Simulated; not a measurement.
# CSF (quartet): correlated methods under varied settings

Aim: run CSF (quartet) at one geometry under a spread of methods and options, and see what each costs and gives.

Computed with an electronic-structure code, Gaussian basis. Level: the settings change from run to run.

26 further runs of the same task are left out: 11 that didn't finish, 15 set aside as unsound or not needed.

## (1) The system

The geometry is a PBE0/def2-TZVP stationary point (not a proven minimum) of the parent state, kept for this charge and spin.

3 atoms, charge 0, spin multiplicity 4.

Atoms are counted from 1 here; the program's logs count them from 0.

Bond lengths: F1–C2 1.296 Å, C2–S3 1.571 Å. Angles: F1–C2–S3 132.1°.

## (2) CCSD on ROHF/STO-3G

Contents of in.yaml:

```yaml
crystal:
  periodic: [false, false, false]
  atoms:
    - {symbol: F, position_ang: [0.000000, -0.166439, 1.549273]}
    - {symbol: C, position_ang: [0.000000, 0.451313, 0.410307]}
    - {symbol: S, position_ang: [0.000000, -0.070435, -1.071629]}
basis:
  gaussian: {orbitals: STO-3G}
magnetization: {spin_polarized: false, initial_magnetization: 3}
correlation: {method: ccsd, electrons: outside_noble_gas}
```

Started as:

```console
dft run in.yaml --threads 1 --pin off --events-out ev --progress --plain --max-ram 2393MiB
```

Output:

```text
Functional definition: HF
  name "HF"
  cite "Fock, Z. Phys. 61, 126 (1930) doi:10.1007/BF01340294"
  parent pbe
  exchange = exact_x
  correlation = 0
236 factors; integrals over basis functions are off by at most 3.0e-5 eV
mean field evaluation 1: about -14378.3232 eV, gradient 1.2e1 eV
mean field evaluation 2: about -14378.4347 eV, gradient 1.2e1 eV
mean field evaluation 4: about -14379.5578 eV, gradient 2.3e0 eV
mean field evaluation 8: about -14379.5861 eV, gradient 1.3e-4 eV
mean field evaluation 16: about -14379.4742 eV, gradient 1.5e-1 eV
mean field evaluation 32: about -14379.5819 eV, gradient 6.6e-1 eV
mean field evaluation 64: about -14379.4993 eV, gradient 1.3e-1 eV
mean field -14379.58608322 eV, -528.4400417247 hartree, gradient 2.5e-6 eV, S^2 3.750000; 6 other end points of the search recorded, 0 dependent functions left out
mean field evaluation 96: about -14379.5950 eV, gradient 7.1e-1 eV
determinant -14379.58608322 eV, -528.4400417247 hartree, with singles and doubles -14381.45395371 eV, -528.5086846994 hartree
determinant -14379.49836810 eV, -528.4368182537 hartree, with singles and doubles -14381.39022185 eV, -528.5063425967 hartree
determinant -14379.58608322 eV, -528.4400417247 hartree, with singles and doubles -14381.45463705 eV, -528.5087098116 hartree
determinant -14379.49836810 eV, -528.4368182537 hartree, with singles and doubles -14381.39054346 eV, -528.5063544154 hartree
7 core orbitals not correlated: weight in the atoms' cores, before any rotation towards them, 1.000 or more for the frozen orbitals, at most 0.000 for the correlated occupied ones
reference -14379.58608322 eV, -528.4400417247 hartree; 10, 7 occupied and 2, 5 virtual orbitals, 236 factors
second order -1.38892194 eV of doubles, -0.02198277 eV of singles
cycle   1  -1.86855155 eV  change    2.3e-6 eV  update   2.0e-6
Total energy: -14381.45463477 eV, -528.5087097277 hartree
```

It took 1.5 s on 1 thread of AMD EPYC, shared host.

From the report: correlation -1.8686 eV; T1 0.019; largest double amplitude 0.03.

## (3) CISDT/STO-3G

in.yaml, as its differences from that of step 2:

```diff
@@ -9,2 +9,3 @@
 magnetization: {spin_polarized: false, initial_magnetization: 3}
-correlation: {method: ccsd, electrons: outside_noble_gas}
+correlation: {active_space: {ras: {orbitals: [7, 3, 2], electrons: 17, max_holes: 3, max_particles: 3}, fixed_orbitals: true}}
+scf: {lower_state_search: full}
```

Same command.

Output, cut to the lines that bear on the results:

```text
Functional definition: HF
  name "HF"
  cite "Fock, Z. Phys. 61, 126 (1930) doi:10.1007/BF01340294"
  parent pbe
[...]
236 factors; integrals over basis functions are off by at most 3.0e-5 eV
[...]
mean field -14379.58608322 eV, -528.4400417247 hartree, gradient 2.5e-6 eV, S^2 3.750000; 11 other end points of the search recorded, 0 dependent functions left out
reference -14379.58608322 eV, -528.4400417247 hartree; 17, 14 occupied and 2, 5 virtual orbitals, 236 factors
state -14381.51694057 eV, -528.5109994236 hartree
Total energy: -14381.51694057 eV, -528.5109994236 hartree
```

Wall time 1.8 s (1 thread of AMD EPYC, shared host).

From the report: 7,331 determinants.

## (4) HF/cc-pVDZ

Contents of in.yaml:

```yaml
crystal:
  periodic: [false, false, false]
  atoms:
    - {symbol: F, position_ang: [0.000000, -0.166439, 1.549273]}
    - {symbol: C, position_ang: [0.000000, 0.451313, 0.410307]}
    - {symbol: S, position_ang: [0.000000, -0.070435, -1.071629]}
basis:
  gaussian: {orbitals: cc-pVDZ}
magnetization: {spin_polarized: false, initial_magnetization: 3}
hamiltonian: {xc: hf}
scf: {lower_state_search: light}
output: {orbitals: {seedname: orbitals}}
```

The command is unchanged.

Output:

```text
Functional definition: HF
  name "HF"
  cite "Fock, Z. Phys. 61, 126 (1930) doi:10.1007/BF01340294"
  parent pbe
  exchange = exact_x
  correlation = 0
455 factors; integrals over basis functions are off by at most 8.3e-4 eV
mean field evaluation 1: about -14547.0419 eV, gradient 1.7e1 eV
mean field evaluation 2: about -14547.0494 eV, gradient 1.7e1 eV
mean field evaluation 4: about -14548.6395 eV, gradient 3.7e0 eV
mean field evaluation 8: about -14548.7160 eV, gradient 1.2e-1 eV
mean field evaluation 16: about -14472.4014 eV, gradient 1.5e2 eV
mean field evaluation 32: about -14548.6997 eV, gradient 5.0e-1 eV
mean field evaluation 64: about -14548.7010 eV, gradient 1.1e-2 eV
mean field evaluation 96: about -14548.7162 eV, gradient 2.1e-4 eV
mean field -14548.71623197 eV, -534.6554600510 hartree, gradient 4.0e-6 eV, S^2 3.750000; 4 other end points of the search recorded, 0 dependent functions left out
reference -14548.71623197 eV, -534.6554600510 hartree; 17, 14 occupied and 29, 32 virtual orbitals, 455 factors
Total energy: -14548.71623197 eV, -534.6554600510 hartree
```

Run time: 3 s. Hardware: 1 thread of AMD EPYC, shared host.

## (5) HF/cc-pVDZ

in.yaml, as its differences from that of step 4:

```diff
@@ -10,3 +10,4 @@
 hamiltonian: {xc: hf}
-scf: {lower_state_search: light}
+accuracy: high
+scf: {lower_state_search: full}
 output: {orbitals: {seedname: orbitals}}
```

The command is unchanged.

Output, cut to the lines that bear on the results:

```text
Functional definition: HF
  name "HF"
  cite "Fock, Z. Phys. 61, 126 (1930) doi:10.1007/BF01340294"
  parent pbe
[...]
932 factors; integrals over basis functions are off by at most 3.3e-9 eV
[...]
mean field -14548.71635822 eV, -534.6554646905 hartree, gradient 1.3e-8 eV, S^2 3.750000; 9 other end points of the search recorded, 0 dependent functions left out
reference -14548.71635822 eV, -534.6554646905 hartree; 17, 14 occupied and 29, 32 virtual orbitals, 932 factors
Total energy: -14548.71635822 eV, -534.6554646905 hartree
```

It took 7.5 s on 1 thread of AMD EPYC, shared host.

## (6) CASSCF(3,4)/cc-pVDZ

Contents of in.yaml:

```yaml
crystal:
  periodic: [false, false, false]
  atoms:
    - {symbol: F, position_ang: [0.000000, -0.166439, 1.549273]}
    - {symbol: C, position_ang: [0.000000, 0.451313, 0.410307]}
    - {symbol: S, position_ang: [0.000000, -0.070435, -1.071629]}
basis:
  gaussian: {orbitals: cc-pVDZ, fitting: {mean_field: def2-universal-jkfit}}
magnetization: {spin_polarized: false, initial_magnetization: 3}
correlation: {active_space: {window: {electrons: 3, orbitals: 4}, states: [{multiplicity: 4, weights: [1, 1]}], root: 0}}
```

Launched as before.

Output:

```text
Functional definition: HF
  name "HF"
  cite "Fock, Z. Phys. 61, 126 (1930) doi:10.1007/BF01340294"
  parent pbe
  exchange = exact_x
  correlation = 0
280 factors; integrals over basis functions are off by at most 1.8e-1 eV
mean field evaluation 1: about -14547.0488 eV, gradient 1.7e1 eV
mean field evaluation 2: about -14548.3993 eV, gradient 7.8e0 eV
mean field evaluation 4: about -14548.7023 eV, gradient 8.2e-1 eV
mean field evaluation 8: about -14548.7138 eV, gradient 2.1e-6 eV
mean field evaluation 16: about -14548.7031 eV, gradient 1.1e-1 eV
mean field evaluation 32: about -14548.6818 eV, gradient 1.9e0 eV
mean field -14548.71380613 eV, -534.6553709028 hartree, gradient 2.1e-6 eV, S^2 3.750000; 6 other end points of the search recorded, 0 dependent functions left out
reference -14548.71380613 eV, -534.6553709028 hartree; 17, 14 occupied and 29, 32 virtual orbitals, 280 factors
state -14548.45365495 eV, -534.6458105233 hartree
state -14542.92262808 eV, -534.4425490348 hartree
Total energy: -14548.45365495 eV, -534.6458105233 hartree
```

It took 4.3 s on 1 thread of AMD EPYC, shared host.

From the report: 4 determinants; active occupations (of the averaged states) 1.00, 1.00, 0.50, 0.50.

## (7) BCCD(T)/cc-pVDZ

Contents of in.yaml:

```yaml
crystal:
  periodic: [false, false, false]
  atoms:
    - {symbol: F, position_ang: [0.000000, -0.166439, 1.549273]}
    - {symbol: C, position_ang: [0.000000, 0.451313, 0.410307]}
    - {symbol: S, position_ang: [0.000000, -0.070435, -1.071629]}
basis:
  gaussian: {orbitals: cc-pVDZ}
magnetization: {spin_polarized: true, initial_magnetization: 3}
hamiltonian: {xc: {name: PBE0}}
correlation: {method: bccd_t, electrons: outside_noble_gas}
```

The command is unchanged.

Output, cut to the lines that bear on the results:

```text
Functional definition: PBE0
  name "PBE0"
  cite "Adamo & Barone, J. Chem. Phys. 110, 6158 (1999) doi:10.1063/1.478522"
  cite "Perdew, Burke & Ernzerhof, Phys. Rev. Lett. 77, 3865 (1996) doi:10.1103/PhysRevLett.77.3865"
  parent pbe
[...]
455 factors; integrals over basis functions are off by at most 8.3e-4 eV
[...]
mean field -14575.48122599 eV, -535.6390554393 hartree, gradient 2.0e-6 eV, S^2 3.757251; 2 other end points of the search recorded, 0 dependent functions left out
7 core orbitals not correlated: weight in the atoms' cores, before any rotation towards them, 1.000 or more for the frozen orbitals, at most 0.000 for the correlated occupied ones
reference -14548.45811719 eV, -534.6459745078 hartree; 10, 7 occupied and 29, 32 virtual orbitals, 455 factors
second order -10.68701147 eV of doubles, -0.32084720 eV of singles
cycle   1  -10.86444611 eV  change    1.3e-1 eV  update   9.7e-2
[...]
cycle  11  -11.24513046 eV  change   -6.3e-6 eV  update   1.6e-5
perturbative correction -0.29117519 eV, -0.0107004909 hartree
Total energy: -14559.99442285 eV, -535.0699259210 hartree
```

Run time: 13 s. Hardware: 1 thread of AMD EPYC, shared host.

From the report: ⟨S²⟩ of the determinant 3.757 (pure quartet: 3.75); correlation -11.5363 eV; largest double amplitude 0.03.

## (8) BCCD on UHF/6-31G

in.yaml, as its differences from that of step 7:

```diff
@@ -7,5 +7,5 @@
 basis:
-  gaussian: {orbitals: cc-pVDZ}
+  gaussian: {orbitals: 6-31G}
 magnetization: {spin_polarized: true, initial_magnetization: 3}
-hamiltonian: {xc: {name: PBE0}}
-correlation: {method: bccd_t, electrons: outside_noble_gas}
+correlation: {method: bccd, electrons: outside_noble_gas}
+output: {forces: true}
```

Launched as before.

Output, cut to the lines that bear on the results:

```text
Functional definition: HF
  name "HF"
  cite "Fock, Z. Phys. 61, 126 (1930) doi:10.1007/BF01340294"
  parent pbe
[...]
342 factors; integrals over basis functions are off by at most 1.5e-4 eV
[...]
mean field -14545.90938823 eV, -534.5523104460 hartree, gradient 2.5e-6 eV, S^2 3.762694; 7 other end points of the search recorded, 0 dependent functions left out
determinant -14545.90938823 eV, -534.5523104460 hartree, with singles and doubles -14551.76606341 eV, -534.7675392890 hartree
determinant -14545.88157385 eV, -534.5512882863 hartree, with singles and doubles -14551.72343648 eV, -534.7659727784 hartree
determinant -14545.90938823 eV, -534.5523104460 hartree, with singles and doubles -14551.76645367 eV, -534.7675536308 hartree
determinant -14545.88157385 eV, -534.5512882863 hartree, with singles and doubles -14551.72361586 eV, -534.7659793704 hartree
7 core orbitals not correlated: weight in the atoms' cores, before any rotation towards them, 1.000 or more for the frozen orbitals, at most 0.000 for the correlated occupied ones
reference -14545.90938823 eV, -534.5523104460 hartree; 10, 7 occupied and 14, 17 virtual orbitals, 342 factors
second order -5.45158002 eV of doubles, -0.00000000 eV of singles
cycle   1  -5.82935340 eV  change    2.8e-2 eV  update   1.1e-2
[...]
cycle  18  -5.82507807 eV  change    3.3e-9 eV  update   1.2e-8
[...]
the multipliers restart with 30 DIIS vectors
Total energy: -14551.73446631 eV, -534.7663781169 hartree
Atom 0 at     0.000000    -0.166439     1.549273 Å, force     0.000000    -2.911440     3.600963 eV/Å
Atom 1 at     0.000000     0.451313     0.410307 Å, force    -0.000000     7.093081     6.184214 eV/Å
Atom 2 at     0.000000    -0.070435    -1.071629 Å, force    -0.000000    -4.181641    -9.785177 eV/Å
Dipole moment:    -0.000000     0.039807    -0.189971 e Å
```

Run time: 36 s. Hardware: 1 thread of AMD EPYC, shared host.

From the report: ⟨S²⟩ of the determinant 3.763 (pure quartet: 3.75); correlation -5.8251 eV; largest double amplitude 0.03.

## (9) NEVPT2(7,7)/cc-pVDZ

Contents of in.yaml:

```yaml
crystal:
  periodic: [false, false, false]
  atoms:
    - {symbol: F, position_ang: [0.000000, -0.166439, 1.549273]}
    - {symbol: C, position_ang: [0.000000, 0.451313, 0.410307]}
    - {symbol: S, position_ang: [0.000000, -0.070435, -1.071629]}
basis:
  gaussian: {orbitals: cc-pVDZ}
magnetization: {spin_polarized: false, initial_magnetization: 3}
correlation: {method: sc_nevpt2, electrons: outside_noble_gas, active_space: {window: {electrons: 7, orbitals: 7}}}
```

The command is unchanged.

Output, cut to the lines that bear on the results:

```text
Functional definition: HF
  name "HF"
  cite "Fock, Z. Phys. 61, 126 (1930) doi:10.1007/BF01340294"
  parent pbe
[...]
455 factors; integrals over basis functions are off by at most 8.3e-4 eV
[...]
mean field -14548.71623197 eV, -534.6554600510 hartree, gradient 8.8e-6 eV, S^2 3.750000; 6 other end points of the search recorded, 0 dependent functions left out
reference -14548.71623197 eV, -534.6554600510 hartree; 17, 14 occupied and 29, 32 virtual orbitals, 455 factors
state -14550.19565780 eV, -534.7098279472 hartree
state -14550.19565780 eV, -534.7098279472 hartree; corrected -14558.70092781 eV, -535.0223908552 hartree
state -14549.72386750 eV, -534.6924899737 hartree
state -14549.72386750 eV, -534.6924899737 hartree; corrected -14558.92935493 eV, -535.0307853971 hartree
state -14549.72386750 eV, -534.6924899737 hartree; corrected -14558.92935493 eV, -535.0307853971 hartree
state -14549.60671242 eV, -534.6881846039 hartree
state -14549.60671242 eV, -534.6881846039 hartree; corrected -14559.02445911 eV, -535.0342804110 hartree
state -14549.60671242 eV, -534.6881846039 hartree; corrected -14559.02445911 eV, -535.0342804110 hartree
the orbitals are reached from a further start. From the first start the search ends at -14550.19565508 eV, -534.7098278475 hartree
WARN: the results are in doubt because another end's mean lies 0.589 eV lower, and its corrected mean 0.324 eV higher
Total energy: -14559.02445911 eV, -535.0342804110 hartree
In doubt: another end's mean lies 0.589 eV lower, and its corrected mean 0.324 eV higher
```

Wall time 36 s (1 thread of AMD EPYC, shared host).

From the report: 225 determinants; active occupations 1.98, 1.98, 1.00, 1.00, 1.00, 0.02, 0.01. Mind the lines of doubt at the end of the log.

## (10) BCCD/cc-pVDZ

in.yaml, as its differences from that of step 9:

```diff
@@ -9,2 +9,5 @@
 magnetization: {spin_polarized: false, initial_magnetization: 3}
-correlation: {method: sc_nevpt2, electrons: outside_noble_gas, active_space: {window: {electrons: 7, orbitals: 7}}}
+hamiltonian: {xc: {name: r2SCAN}}
+correlation: {method: bccd, electrons: valence}
+accuracy: high
+scf: {lower_state_search: off}
```

The command is unchanged.

Output, cut to the lines that bear on the results:

```text
Functional definition: r2SCAN
  name "r2SCAN"
  cite "Furness, Kaplan, Ning, Perdew & Sun, J. Phys. Chem. Lett. 11, 8208 (2020) doi:10.1021/acs.jpclett.0c02405"
  cite "Furness, Kaplan, Ning, Perdew & Sun, J. Phys. Chem. Lett. 11, 9248 (2020) doi:10.1021/acs.jpclett.0c03077"
  parent r2scan
[...]
932 factors; integrals over basis functions are off by at most 3.3e-9 eV
[...]
mean field -14580.60158389 eV, -535.8272251211 hartree, gradient 6.1e-9 eV, S^2 3.750000; 0 other end points of the search recorded, 0 dependent functions left out
7 core orbitals not correlated: weight in the atoms' cores, before any rotation towards them, 1.000 or more for the frozen orbitals, at most 0.000 for the correlated occupied ones
reference -14548.13508315 eV, -534.6341032256 hartree; 10, 7 occupied and 29, 32 virtual orbitals, 932 factors
second order -10.86593148 eV of doubles, -0.52762982 eV of singles
cycle   1  -11.16932441 eV  change    2.1e-1 eV  update   1.0e-1
[...]
cycle  24  -11.56479596 eV  change  -8.9e-10 eV  update   1.7e-9
Total energy: -14559.69987911 eV, -535.0591016382 hartree
Checks for a lower state left out: stability, starts, cluster_reference, orbital_swaps, neighbouring_geometries, increment
```

Run time: 26 s. Hardware: 1 thread of AMD EPYC, shared host.

From the report: correlation -11.5648 eV; largest double amplitude 0.03.

## (11) All runs side by side

Where basis and cores are those of an earlier UCCSDT(Q)/cc-pVDZ run (-14560.0928 eV), and the state is the same kind, the miss against it is given. † marks a result that the program doubts.

| level | correlated | functions | energy (eV) | from UCCSDT(Q) (meV) | time |
| --- | --- | --- | --- | --- | --- |
| CCSD on ROHF/STO-3G | outside noble gas | 19 | -14381.4546 |  | 1.5 s |
| CISDT/STO-3G | outside noble gas | 19 | -14381.5169 |  | 1.8 s |
| HF/cc-pVDZ |  | 46 | -14548.7162 | 11376.6 | 3 s |
| HF/cc-pVDZ |  | 46 | -14548.7164 | 11376.4 | 7.5 s |
| CASSCF(3,4)/cc-pVDZ (lowest root of an average) |  | 46 | -14548.4537 |  | 4.3 s |
| BCCD(T)/cc-pVDZ (on PBE0 orbitals) | outside noble gas | 46 | -14559.9944 | 98.4 | 13 s |
| BCCD on UHF/6-31G | outside noble gas | 31 | -14551.7345 |  | 36 s |
| NEVPT2(7,7)/cc-pVDZ † | outside noble gas | 46 | -14559.0245 | 1068.3 | 36 s |
| BCCD/cc-pVDZ (on r2SCAN orbitals) | valence | 46 | -14559.6999 | 392.9 | 26 s |

## (12) What came out

```
quantity                       value
    runs                           9
quickest  CCSD on ROHF/STO-3G, 1.5 s
 slowest     BCCD on UHF/6-31G, 36 s
```

What this shows: Total energies in different bases, with other cores or another treatment of relativity can't be set against each other. BCCD on UHF/6-31G took 24 times as long as CCSD on ROHF/STO-3G; the jobs differ in more than the method. Among the correlated runs with a miss given, it spans +98 to +1068 meV. Hartree-Fock, CASSCF and CASCI lack dynamic correlation by design. Cores frozen from Kohn-Sham orbitals shift the total energy.
